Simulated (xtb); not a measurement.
xtb input (GFN1-xTB):

```bash
xtb mol.xyz --gfn 1 --opt tight --chrg 0 --uhf 2
```
mol.xyz:
```
2

N     -0.00000000    -0.00000000    -0.13023549
H      0.00000000     0.00000000     0.91164840
```

Output:

```
-----------------------------------------------------------
     |                   =====================                   |
     |                           x T B                           |
     |                   =====================                   |
     |                         S. Grimme                         |
     |          Mulliken Center for Theoretical Chemistry        |
     |                    University of Bonn                     |
      -----------------------------------------------------------

   xtb is free software: you can redistribute it and/or modify it under
   the terms of the GNU Lesser General Public License as published by
   the Free Software Foundation, either version 3 of the License, or
   (at your option) any later version.

   xtb is distributed in the hope that it will be useful,
   but WITHOUT ANY WARRANTY; without even the implied warranty of
   MERCHANTABILITY or FITNESS FOR A PARTICULAR PURPOSE.  See the
   GNU Lesser General Public License for more details.

   Cite this work as:
   * C. Bannwarth, E. Caldeweyher, S. Ehlert, A. Hansen, P. Pracht,
     J. Seibert, S. Spicher, S. Grimme, WIREs Comput. Mol. Sci., 2020, 11,
     e01493. DOI: 10.1002/wcms.1493

   for GFN2-xTB:
   * C. Bannwarth, S. Ehlert and S. Grimme., J. Chem. Theory Comput., 2019,
     15, 1652-1671. DOI: 10.1021/acs.jctc.8b01176
   for GFN1-xTB:
   * S. Grimme, C. Bannwarth, P. Shushkov, J. Chem. Theory Comput., 2017,
     13, 1989-2009. DOI: 10.1021/acs.jctc.7b00118
   for GFN0-xTB:
   * P. Pracht, E. Caldeweyher, S. Ehlert, S. Grimme, ChemRxiv, 2019, preprint.
     DOI: 10.26434/chemrxiv.8326202.v1
   for GFN-FF:
   * S. Spicher and S. Grimme, Angew. Chem. Int. Ed., 2020, 59, 15665-15673.
     DOI: 10.1002/anie.202004239

   for ALPB and GBSA implicit solvation:
   * S. Ehlert, M. Stahn, S. Spicher, S. Grimme, J. Chem. Theory Comput.,
     2021, 17, 4250-4261. DOI: 10.1021/acs.jctc.1c00471

   for ddCOSMO and CPCM-X implicit solvation:
   * M. Stahn, S. Ehlert, S. Grimme, J. Phys. Chem. A,
     2023, XX, XXXX-XXXX. DOI: 10.1021/acs.jpca.3c04382

   for DFT-D4:
   * E. Caldeweyher, C. Bannwarth and S. Grimme, J. Chem. Phys., 2017,
     147, 034112. DOI: 10.1063/1.4993215
   * E. Caldeweyher, S. Ehlert, A. Hansen, H. Neugebauer, S. Spicher,
     C. Bannwarth and S. Grimme, J. Chem. Phys., 2019, 150, 154122.
     DOI: 10.1063/1.5090222
   * E. Caldeweyher, J.-M. Mewes, S. Ehlert and S. Grimme, Phys. Chem. Chem. Phys.
     2020, 22, 8499-8512. DOI: 10.1039/D0CP00502A

   for sTDA-xTB:
   * S. Grimme and C. Bannwarth, J. Chem. Phys., 2016, 145, 054103.
     DOI: 10.1063/1.4959605

   in the mass-spec context:
   * V. Asgeirsson, C. Bauer and S. Grimme, Chem. Sci., 2017, 8, 4879.
[...]
 iter      E             dE          RMSdq      gap      omega  full diag
   1     -3.5524898 -0.355249E+01  0.217E-10    8.71       0.0  T
   2     -3.5524898 -0.222045E-14  0.135E-10    8.71  100000.0  T
   3     -3.5524898  0.444089E-15  0.186E-11    8.71  100000.0  T

   *** convergence criteria satisfied after 3 iterations ***

         #    Occupation            Energy/Eh            Energy/eV
      -------------------------------------------------------------
         1        2.0000           -0.7436361             -20.2354
         2        2.0000           -0.5230990             -14.2342
         3        1.0000           -0.4403657             -11.9830
         4        1.0000           -0.4403657             -11.9830 (HOMO)
         5                         -0.1201222              -3.2687 (LUMO)
         6                          0.2955468               8.0422
      -------------------------------------------------------------
                  HL-Gap            0.3202435 Eh            8.7143 eV
             Fermi-level           -0.3809882 Eh          -10.3672 eV

 transition dipole moment (au) for excitation:           3           4
     X       Y       Z
  -0.0000   0.0000   0.0000  total (au/Debye):    0.000   0.000
 dE (eV)             :    0.000
 oscillator strength :  0.16106E-46

 SCC (total)                   0 d,  0 h,  0 min,  0.001 sec
 SCC setup                      ...        0 min,  0.000 sec (  7.638%)
 Dispersion                     ...        0 min,  0.000 sec (  1.484%)
 classical contributions        ...        0 min,  0.000 sec (  0.614%)
 integral evaluation            ...        0 min,  0.000 sec ( 19.986%)
 iterations                     ...        0 min,  0.000 sec ( 18.100%)
 molecular gradient             ...        0 min,  0.000 sec ( 15.766%)
 printout                       ...        0 min,  0.000 sec ( 35.233%)

         :::::::::::::::::::::::::::::::::::::::::::::::::::::
         ::                     SUMMARY                     ::
         :::::::::::::::::::::::::::::::::::::::::::::::::::::
         :: total energy              -3.537341600317 Eh    ::
         :: gradient norm              0.000033780238 Eh/a0 ::
Note: The following floating-point exceptions are signalling: IEEE_DENORMAL
normal termination of xtb
         :: HOMO-LUMO gap              8.714269538935 eV    ::
         ::.................................................::
         :: SCC energy                -3.552489784897 Eh    ::
         :: -> electrostatic           0.006319619666 Eh    ::
         :: repulsion energy           0.015223443056 Eh    ::
         :: dispersion energy         -0.000075258477 Eh    ::
         :: halogen bond corr.         0.000000000000 Eh    ::
         :: add. restraining           0.000000000000 Eh    ::
         :: total charge              -0.000000000000 e     ::
         :::::::::::::::::::::::::::::::::::::::::::::::::::::

           -------------------------------------------------
          |                Property Printout                |
           -------------------------------------------------

    * Orbital Energies and Occupations

         #    Occupation            Energy/Eh            Energy/eV
      -------------------------------------------------------------
         1        2.0000           -0.7436361             -20.2354
         2        2.0000           -0.5230990             -14.2342
         3        1.0000           -0.4403657             -11.9830
         4        1.0000           -0.4403657             -11.9830 (HOMO)
         5                         -0.1201222              -3.2687 (LUMO)
         6                          0.2955468               8.0422
      -------------------------------------------------------------
                  HL-Gap            0.3202435 Eh            8.7143 eV
             Fermi-level           -0.3809882 Eh          -10.3672 eV

  Mulliken/CM5 charges         n(s)   n(p)   n(d)
     1N    -0.21663 -0.38997   1.789  3.428  0.000
     2H     0.21663  0.38997   0.783  0.000  0.000

Wiberg/Mayer (AO) data.
largest (>0.10) Wiberg bond orders for each atom

 ---------------------------------------------------------------------------
     #   Z sym  total        # sym  WBO       # sym  WBO       # sym  WBO
 ---------------------------------------------------------------------------
     1   7 N    0.974 --     2 H    0.974
     2   1 H    0.974 --     1 N    0.974
 ---------------------------------------------------------------------------

Topologies differ in total number of bonds
Writing topology from bond orders to xtbtopo.mol

 dipole moment from electron density (au)
     X       Y       Z
  -0.0000   0.0000   0.8818  total (Debye):    2.241

           -------------------------------------------------
          |                Geometry Summary                 |
           -------------------------------------------------

      molecular mass/u    :       15.0146440
   center of mass at/Å    :        0.0000000       0.0000000      -0.0565154
  moments of inertia/u·Å² :       -0.2389919E-64   0.1003663E+01   0.1003663E+01
rotational constants/cm⁻¹ :       -0.7053643E+66   0.1679611E+02   0.1679611E+02

optimized geometry written to: xtbopt.xyz

           -------------------------------------------------
          | TOTAL ENERGY               -3.537341600317 Eh   |
          | GRADIENT NORM               0.000033780238 Eh/α |
          | HOMO-LUMO GAP               8.714269538935 eV   |
           -------------------------------------------------

------------------------------------------------------------------------
------------------------------------------------------------------------
 total:
 SCF:
 ANC optimizer:
```
